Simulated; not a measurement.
# C: computed property card

C:
```xyz
2
Lattice="0.0000 1.7858 1.7858 1.7858 0.0000 1.7858 1.7858 1.7858 0.0000" Properties=species:S:1:pos:R:3 pbc="T T T"
C      1.7858     1.7858     1.7858
C      2.6787     2.6787     2.6787
```

Space group Fd-3m (No. 227), diamond; conventional cell a = 3.572 Å, b = 3.572 Å, c = 3.572 Å, α = 90.00°, β = 90.00°, γ = 90.00°.

Method: the unnamed program at the PBE level (PAW). The cell and atoms are relaxed at this level. Other levels are named where they apply.

**Cell and energy**

| Item | Value |
|---|---|
| Volume per atom | 5.69 Å³ |
| Density | 3.50 g/cm³ |

**Electronic structure**

| Item | Result |
|---|---|
| Band gap | 4.13 eV (indirect) |
| Valence-band maximum | at Γ |
| Conduction-band minimum | on the Γ–X line, 73 % of the way from Γ (6 equivalent valleys) |
| Smallest direct gap on the standard path | 5.58 eV |
| Electron effective mass | 0.29, 0.29, 1.6 mₑ (principal values) |
| Hole effective mass, band 1 of 3 at the edge | 0.51 along [100], 2.1 along [110], 0.69 along [111] (mₑ) |
| Hole effective mass, band 2 of 3 at the edge | 0.30 along [100], 0.30 along [110], 0.69 along [111] (mₑ) |
| Hole effective mass, band 3 of 3 at the edge | 0.30 along [100], 0.21 along [110], 0.17 along [111] (mₑ) |

**Mechanics**

| Item | Result |
|---|---|
| Bulk modulus (Birch–Murnaghan fit) | 432 GPa |
| Pressure derivative B′ | 3.7 |

Measured values beside these (the calculation is for a static lattice, so differences also hold thermal and zero-point effects unless the basis says static lattice):

```tsv
quantity	measured	PBE	basis and source
gap (eV)	5.48	4.13	0 K or low temperature; as given in arXiv:1206.3780
a (Å)	3.553	3.572	static lattice; 0 K; static lattice: zero-point anharmonic expansion removed; as given in Daniel Mejia-Rodriguez, S. B. Trickey, Physical review. B. (2018), arXiv:1807.09216
B₀ (GPa)	455	432	static lattice; 0 K; 0 K value with the zero-point phonon effect removed; as given in Daniel Mejia-Rodriguez, S. B. Trickey, Physical review. B. (2018), arXiv:1807.09216
```

The PBE relaxation kept the symmetry of its start.

Potentials: the later of the program's two PAW sets.
